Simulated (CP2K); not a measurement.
# HBS (hydrogen boron sulfide) at PBE/TZV2P-MOLOPT-PBE-GTH (core potential), part 2 of 2

CP2K 2026.2. Earlier steps stand in the parts before.

### Step 3. The triplet, same level

File molecule.xyz:

```xyz
3

B     -0.038660    -0.014560     0.134750
S      0.399170     0.147640    -1.393290
H     -0.360510    -0.133080     1.258530
```

File mol.inp:

```
&GLOBAL
   PROJECT mol
   RUN_TYPE ENERGY
   PRINT_LEVEL MEDIUM
&END
&FORCE_EVAL
   METHOD QUICKSTEP
   &DFT
      BASIS_SET_FILE_NAME BASIS_MOLOPT_UZH
      POTENTIAL_FILE_NAME POTENTIAL_UZH
      CHARGE 0
      MULTIPLICITY 3
      SPIN_POLARIZED T
      &QS
         METHOD GPW
         EPS_DEFAULT 1.0E-10
      &END
      # real-space grids
      &MGRID
         CUTOFF 400
         REL_CUTOFF 50
         NGRIDS 4
      &END
      # no periodic images
      &POISSON
         PERIODIC NONE
         POISSON_SOLVER MULTIPOLE
      &END
      &SCF
         SCF_GUESS ATOMIC
         EPS_SCF 1.0E-06
         MAX_SCF 40
         &OT ON
            MINIMIZER CG
            PRECONDITIONER FULL_SINGLE_INVERSE
            LINESEARCH 3PNT
         &END
         &OUTER_SCF
            EPS_SCF 1.0E-06
            MAX_SCF 10
         &END
      &END
      &XC
         &XC_FUNCTIONAL PBE
         &END
      &END
      # extra output
      &PRINT
         &MOMENTS
            PERIODIC F
            REFERENCE COM
            MAX_MOMENT 1
         &END
         &MO_CUBES
            NLUMO 3
            NHOMO -1
            WRITE_CUBE F
         &END
         &HIRSHFELD OFF
         &END
      &END
   &END
   # atoms, cell and kinds
   &SUBSYS
      &CELL
         ABC [angstrom] 7.8 7.3 9.7
         PERIODIC NONE
      &END
      &TOPOLOGY
         COORD_FILE_NAME molecule.xyz
         COORD_FILE_FORMAT XYZ
         &CENTER_COORDINATES
         &END
      &END
      &KIND B
         BASIS_SET TZV2P-MOLOPT-PBE-GTH-q3
         POTENTIAL GTH-PBE-q3
      &END
      &KIND S
         BASIS_SET TZV2P-MOLOPT-PBE-GTH-q6
         POTENTIAL GTH-PBE-q6
      &END
      &KIND H
         BASIS_SET TZV2P-MOLOPT-PBE-GTH-q1
         POTENTIAL GTH-PBE-q1
      &END
   &END
&END
```

Run with:

```sh
$ OMP_NUM_THREADS=1 cp2k.psmp -i mol.inp -o mol.out
```

What it wrote:

```text
CP2K| version string:                                       CP2K version 2026.2
 CP2K| Input file name                                                   mol.inp

 GLOBAL| Basis set file name                                    BASIS_MOLOPT_UZH
 GLOBAL| Potential file name                                       POTENTIAL_UZH
 GLOBAL| Coordinate file name                                       molecule.xyz
 GLOBAL| Method name                                                        CP2K
 GLOBAL| Project name                                                        mol
 GLOBAL| Run type                                                         ENERGY
 GLOBAL| FFT library                                                       FFTW3
 GLOBAL| Diagonalization library                                       ScaLAPACK
 GLOBAL| Global print level                                               MEDIUM
 GLOBAL| Total number of message passing processes                             1
 GLOBAL| Number of threads for this process                                    1
 GLOBAL| CPU model name                                                  UNKNOWN

 CELL| Volume [angstrom^3]:                                           552.318000
 CELL| Vector a [angstrom]:       7.800     0.000     0.000   |a| =     7.800000
 CELL| Vector b [angstrom]:       0.000     7.300     0.000   |b| =     7.300000
 CELL| Vector c [angstrom]:       0.000     0.000     9.700   |c| =     9.700000
 CELL| Angle (b,c), alpha [degree]:                                    90.000000
 CELL| Angle (a,c), beta  [degree]:                                    90.000000
 CELL| Angle (a,b), gamma [degree]:                                    90.000000
 CELL| Numerically orthorhombic:                                             YES
 CELL| Periodicity                                                          NONE

 GENERATE|  Preliminary Number of Bonds generated:                             0
 GENERATE|  Achieved consistency in connectivity generation.

 PW_GRID| Information for grid number                                          1
 PW_GRID| Cutoff [a.u.]                                                     33.8
 PW_GRID| spherical cutoff:                                                   NO
 PW_GRID|   Bounds   1              0      49                Points:          50
 PW_GRID|   Bounds   2              0      49                Points:          50
 PW_GRID|   Bounds   3              0      49                Points:          50
 PW_GRID| Volume element (a.u.^3)  0.2982E-01     Volume (a.u.^3)      3727.2267
 PW_GRID| Grid span                                                    HALFSPACE

 DFT| Spin unrestricted (spin-polarized) Kohn-Sham calculation               UKS
 DFT| Multiplicity                                                             3
 DFT| Number of spin states                                                    2
 DFT| Charge                                                                   0
 DFT| Self-interaction correction (SIC)                                       NO
 DFT| Cutoffs: density                                              1.000000E-10
 DFT|          gradient                                             1.000000E-10
 DFT|          tau                                                  1.000000E-10
 DFT|          cutoff_smoothing_range                               0.000000E+00
 DFT| XC density smoothing                                                  NONE
 DFT| XC derivatives                                                          PW

 FUNCTIONAL| PBE:

 QS| Method:                                                                 GPW
 QS| Density plane wave grid type                        NON-SPHERICAL FULLSPACE
 QS| Number of grid levels:                                                    4
 QS| Density cutoff [a.u.]:                                                200.0
 QS| Multi grid cutoff [a.u.]: 1) grid level                               200.0
 QS|                           2) grid level                                66.7
 QS|                           3) grid level                                22.2
 QS|                           4) grid level                                 7.4
 QS| Grid level progression factor:                                          3.0
 QS| Relative density cutoff [a.u.]:                                        25.0
 QS| Interaction thresholds: eps_pgf_orb:                                1.0E-05
 QS|                         eps_filter_matrix:                          0.0E+00
 QS|                         eps_core_charge:                            1.0E-12
 QS|                         eps_rho_gspace:                             1.0E-10
 QS|                         eps_rho_rspace:                             1.0E-10
 QS|                         eps_gvg_rspace:                             1.0E-05
 QS|                         eps_ppl:                                    1.0E-02
 QS|                         eps_ppnl:                                   1.0E-07

 ATOMIC KIND INFORMATION

  1. Atomic kind: B                                     Number of atoms:       1

     Orbital Basis Set                                   TZV2P-MOLOPT-PBE-GTH-q3

       Number of orbital shell sets:                                           1
       Number of orbital shells:                                               9
       Number of primitive Cartesian functions:                                5
[... 165 lines left out ...]
                                        Core Energy ::           -3.755390205044
[... 40 lines left out ...]
                                     Coulomb Energy ::            8.405114978807
[... 39 lines left out ...]
                       Local Pseudopotential Energy ::           -0.960851778720
[... 68 lines left out ...]
  Decoupling Energy:                                               0.0000745103
[... 25 lines left out ...]
  Decoupling Energy:                                               0.0001472172
[... 25 lines left out ...]
  Decoupling Energy:                                               0.0001241621
[... 25 lines left out ...]
  Decoupling Energy:                                               0.0001212221
[... 25 lines left out ...]
  Decoupling Energy:                                               0.0001207831
[... 25 lines left out ...]
  Decoupling Energy:                                               0.0001211838
[... 25 lines left out ...]
  Decoupling Energy:                                               0.0001211965
[... 25 lines left out ...]
  Decoupling Energy:                                               0.0001211868
[... 25 lines left out ...]
  Decoupling Energy:                                               0.0001211059
[... 43 lines left out ...]
  Decoupling Energy:                                               0.0001211027
[... 25 lines left out ...]
  Decoupling Energy:                                               0.0001211599
[... 25 lines left out ...]
  Decoupling Energy:                                               0.0001212327
[... 25 lines left out ...]
  Decoupling Energy:                                               0.0001203356
[... 25 lines left out ...]
  Decoupling Energy:                                               0.0001209843
[... 25 lines left out ...]
  Decoupling Energy:                                               0.0001209275
[... 25 lines left out ...]
  Decoupling Energy:                                               0.0001208007
[... 25 lines left out ...]
  Decoupling Energy:                                               0.0001206145
[... 25 lines left out ...]
  Decoupling Energy:                                               0.0001204108
[... 33 lines left out ...]
  Exchange-correlation energy:                                 -3.61401015858449
[... 35 lines left out ...]
  Decoupling Energy:                                               0.0001204898
[... 25 lines left out ...]
  Decoupling Energy:                                               0.0001204859
[... 25 lines left out ...]
  Decoupling Energy:                                               0.0001205470
[... 25 lines left out ...]
  Decoupling Energy:                                               0.0001204450
[... 25 lines left out ...]
  Decoupling Energy:                                               0.0001204072
[... 25 lines left out ...]
  Decoupling Energy:                                               0.0001199892
[... 25 lines left out ...]
  Decoupling Energy:                                               0.0001201467
[... 25 lines left out ...]
  Decoupling Energy:                                               0.0001199615
[... 25 lines left out ...]
  Decoupling Energy:                                               0.0001200275
[... 43 lines left out ...]
  Decoupling Energy:                                               0.0001199982
[... 25 lines left out ...]
  Decoupling Energy:                                               0.0001199939
[... 25 lines left out ...]
  Decoupling Energy:                                               0.0001199714
[... 25 lines left out ...]
  Decoupling Energy:                                               0.0001198631
[... 25 lines left out ...]
  Decoupling Energy:                                               0.0001198548
[... 25 lines left out ...]
  Decoupling Energy:                                               0.0001198271
[... 25 lines left out ...]
  Decoupling Energy:                                               0.0001198355
[... 25 lines left out ...]
  Decoupling Energy:                                               0.0001198266
[... 25 lines left out ...]
  Decoupling Energy:                                               0.0001198148
[... 34 lines left out ...]
  Hartree energy:                                              13.81426911900154
[... 34 lines left out ...]
  Decoupling Energy:                                               0.0001198030
[... 1 line left out ...]
  Decoupling Energy:                                               0.0001198032
     4 OT CG       0.13E+00    1.1     0.00000235       -13.4499222755 -1.70E-09
  Decoupling Energy:                                               0.0001197986
     - OT LS       0.18E+00    0.7                      -13.4499222758
  Decoupling Energy:                                               0.0001197968
     - OT LS       0.11E+00    0.6                      -13.4499222757
  Decoupling Energy:                                               0.0001197992
     5 OT CG       0.90E-01    1.1     0.00000144       -13.4499222758 -2.24E-10
  Decoupling Energy:                                               0.0001197969
     - OT LS       0.13E+00    0.7                      -13.4499222759
  Decoupling Energy:                                               0.0001197960
     - OT LS       0.15E+00    0.7                      -13.4499222759
  Decoupling Energy:                                               0.0001197955
     6 OT CG       0.12E+00    1.1     0.00000072       -13.4499222759 -1.11E-10

  *** SCF run converged in     6 steps ***

  Electronic density on regular grids:        -10.0000000000        0.0000000000
  Core density on regular grids:                9.9999999987       -0.0000000013
  Total charge density on r-space grids:       -0.0000000013
  Total charge density g-space grids:          -0.0000000013

  Overlap energy of the core charge distribution:               0.00000458255914
  Self energy of the core charge distribution:                -31.63364105953426
  Core Hamiltonian energy:                                      7.98342834316575
  Hartree energy:                                              13.81426106064514
  Exchange-correlation energy:                                 -3.61397520271069

  Total energy:                                               -13.44992227587492

  outer SCF iter =    5 RMS gradient =   0.72E-06 energy =        -13.4499222759
  outer SCF loop converged in   5 iterations or  488 steps

  Integrated spin density:                                          2.0000000000
  Integrated absolute spin density:                                 2.1480271426
  Ideal and single determinant S**2 :                    2.000000       2.010635

 !-----------------------------------------------------------------------------!
                     Mulliken Population Analysis

 #  Atom  Element  Kind  Atomic population (alpha,beta) Net charge  Spin moment
       1     B        1         1.892002     0.882432     0.225566     1.009569
       2     S        2         3.606351     2.581337    -0.187688     1.025014
       3     H        3         0.501647     0.536231    -0.037878    -0.034583
 # Total charge and spin        6.000000     4.000000    -0.000000     2.000000

 !-----------------------------------------------------------------------------!

 ELECTRIC/MAGNETIC MOMENTS
  Reference Point [Bohr]              7.85092411      7.07504707      7.48603130
  Charges
    Electronic=    -10.00000000    Core=    10.00000000    Total=    -0.00000000
  Dipoles are based on the traditional operator.
  Dipole moment [Debye]
    X=  0.1663296E+00 Y=  0.6094478E-01 Z= -0.5506091E+00  Total=      0.5784031

  Eigenvalues of the occupied subspace spin            1
 ---------------------------------------------
      -0.72148809     -0.42325617     -0.35344348     -0.34046603
      -0.29948426     -0.11255327
 Fermi Energy [eV] :   -3.062730

  Eigenvalues of the occupied subspace spin            2
 ---------------------------------------------
      -0.68037383     -0.39359571     -0.34125284     -0.28619409
 Fermi Energy [eV] :   -7.787737

  Using OT eigensolver for additional unoccupied orbitals spin            1
  Lowest Eigenvalues of the unoccupied subspace spin            1
 -----------------------------------------------------
 OT| Eigensolver reached convergence in 93 iterations
      -0.07619093      0.03043507      0.09798525

  Using OT eigensolver for additional unoccupied orbitals spin            2
  Lowest Eigenvalues of the unoccupied subspace spin            2
 -----------------------------------------------------
 OT| Eigensolver reached convergence in 91 iterations
      -0.24707647     -0.05963839     -0.01894955

 HOMO - LUMO gap [eV] :    0.989470
 HOMO - LUMO gap [eV] :    1.064445

 ENERGY| Total FORCE_EVAL ( QS ) energy [hartree]            -13.449922275874918

 MEMORY| Estimated peak process memory [MiB]                                 629

 -------------------------------------------------------------------------------
 ----                             MULTIGRID INFO                            ----
 -------------------------------------------------------------------------------
 count for grid        1:          16629          cutoff [a.u.]          200.00
 count for grid        2:          19042          cutoff [a.u.]           66.67
 count for grid        3:          10419          cutoff [a.u.]           22.22
 count for grid        4:           3767          cutoff [a.u.]            7.41
 total gridlevel count  :          49857

 -------------------------------------------------------------------------------
 -                                                                             -
 -                                T I M I N G                                  -
 -                                                                             -
 -------------------------------------------------------------------------------
 SUBROUTINE                       CALLS  ASD         SELF TIME        TOTAL TIME
                                MAXIMUM       AVERAGE  MAXIMUM  AVERAGE  MAXIMUM
 CP2K                                 1  1.0    0.096    0.096  398.093  398.093
 qs_energies                          1  2.0    0.000    0.000  397.749  397.749
 scf_env_do_scf                       1  3.0    0.001    0.001  396.648  396.648
 scf_env_do_scf_inner_loop          488  4.0    0.037    0.037  391.751  391.751
 qs_ks_update_qs_env                493  5.0    0.004    0.004  311.746  311.746
 rebuild_ks_matrix                  488  6.0    0.001    0.001  311.711  311.711
 qs_ks_build_kohn_sham_matrix       488  7.0    0.052    0.052  311.709  311.709
 qs_vxc_create                      488  8.0    0.008    0.008  276.088  276.088
 xc_rho_set_and_dset_create         488 10.0    3.619    3.619  223.996  223.996
 fft_wrap_pw1pw2                  10641 10.0    0.165    0.165  196.119  196.119
 fft_wrap_pw1pw2_200               6711 11.7    0.777    0.777  187.517  187.517
 xc_exc_calc                        322  9.0    1.042    1.042  147.567  147.567
 xc_functional_eval                 488 11.0    0.004    0.004  142.632  142.632
 pbe_lsd_eval                       488 12.0  142.628  142.628  142.628  142.628
 fft3d_s                          10642 12.0  131.781  131.781  131.811  131.811
 -------------------------------------------------------------------------------

 -------------------------------------------------------------------------------
```

Run time: 6.6 min. Hardware: 1 thread of Arm Neoverse V1, shared host; peak memory 0.61 GiB.

### Step 4. Summary of results

The summary covers parts 1 to 2.

Level: PBE/TZV2P-MOLOPT-PBE-GTH (core potential).

```
                                        quantity         value
                           singlet: total energy  -13.61274 Eh
                          singlet: dipole moment        1.21 D
                            singlet: HOMO energy      -7.29 eV
                            singlet: LUMO energy      -2.01 eV
                          singlet: HOMO–LUMO gap       5.28 eV
                           triplet: total energy  -13.44992 Eh
                          triplet: dipole moment        0.58 D
     triplet: HOMO energy (highest over α and β)      -3.06 eV
                                   triplet: ⟨S²⟩         2.011
vertical energy of the triplet above the singlet      4.431 eV
```

At this shape the triplet lies 4.43 eV (102 kcal/mol) above the singlet. At PBE/TZV2P-MOLOPT-PBE-GTH: The measured dipole moment is 1.30 D (NIST CCCBDB); the computed value is 0.09 D (7 %) too low.
